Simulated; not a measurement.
InAs:
```
InAs
1.0
    0.00000     3.09323     3.09323
    3.09323     0.00000     3.09323
    3.09323     3.09323     0.00000
In As
1 1
Direct
  0.25000   0.25000   0.25000
  0.00000   0.00000   0.00000
```

Relaxed with PBE.

Task: Which orbitals make up the states near the Fermi level in plane-wave PAW PBE?

Result: Within 0.5 eV of the Fermi level: As 4p 83 %, In 5p 14 %. Projections are on Löwdin-orthogonalised atomic valence shells; empty p or d shells of many metals are not among them.

Task: Tabulate the density of states.

Result: States/eV per cell of 2 atoms, in 0.25 eV bins, energy from the Fermi level.

```csv
E (eV),total,As 4p,In 5p,In 5s
-7.85,0.00,0.00,0.00,0.00
-7.60,0.00,0.00,0.00,0.00
-7.35,0.00,0.00,0.00,0.00
-7.10,0.00,0.00,0.00,0.00
-6.85,0.00,0.00,0.00,0.00
-6.60,0.00,0.00,0.00,0.00
-6.35,0.00,0.00,0.00,0.00
-6.10,0.00,0.00,0.00,0.00
-5.85,0.00,0.00,0.00,0.00
-5.60,0.28,0.13,0.00,0.15
-5.35,3.13,1.39,0.16,1.49
-5.10,1.31,0.58,0.09,0.57
-4.85,0.79,0.35,0.05,0.32
-4.60,0.56,0.24,0.04,0.21
-4.35,0.42,0.19,0.03,0.16
-4.10,0.33,0.15,0.02,0.12
-3.85,0.26,0.12,0.01,0.09
-3.60,0.21,0.09,0.01,0.07
-3.35,0.17,0.07,0.01,0.06
-3.10,0.27,0.14,0.06,0.05
-2.85,1.56,0.91,0.55,0.06
-2.60,1.41,0.83,0.46,0.07
-2.35,1.48,0.91,0.47,0.06
-2.10,1.94,1.25,0.59,0.06
-1.85,1.95,1.29,0.56,0.05
-1.60,1.86,1.28,0.50,0.04
-1.35,1.78,1.27,0.44,0.03
-1.10,1.73,1.28,0.39,0.02
-0.85,1.27,0.98,0.26,0.01
-0.60,0.73,0.58,0.13,0.01
-0.35,0.44,0.36,0.06,0.00
-0.10,0.13,0.11,0.01,0.00
0.15,0.00,0.00,0.00,0.00
0.40,0.01,0.01,0.00,0.00
0.65,0.02,0.01,0.00,0.01
0.90,0.10,0.03,0.02,0.03
1.15,0.34,0.09,0.08,0.11
1.40,0.44,0.12,0.11,0.14
1.65,0.59,0.16,0.16,0.16
1.90,0.98,0.24,0.34,0.22
2.15,1.78,0.48,0.58,0.41
2.40,2.03,0.59,0.61,0.48
2.65,1.34,0.41,0.38,0.30
2.90,0.98,0.29,0.31,0.20
3.15,0.83,0.24,0.30,0.16
3.40,0.82,0.22,0.34,0.14
3.65,0.84,0.20,0.42,0.11
3.90,1.08,0.26,0.58,0.11
4.15,2.06,0.47,1.14,0.11
4.40,1.77,0.40,1.01,0.08
4.65,1.15,0.26,0.69,0.05
4.90,1.66,0.34,0.94,0.05
```

Space group F-43m (zinc blende). The PBE relaxation kept the symmetry of its start. The measured gap is 0.44 eV (E0, Γ; static lattice; as given in arXiv:2302.06325), which this level misses. Scalar-relativistic: spin–orbit coupling is off unless named, which matters more the heavier the elements.

Potentials: the later of the program's two PAW sets.
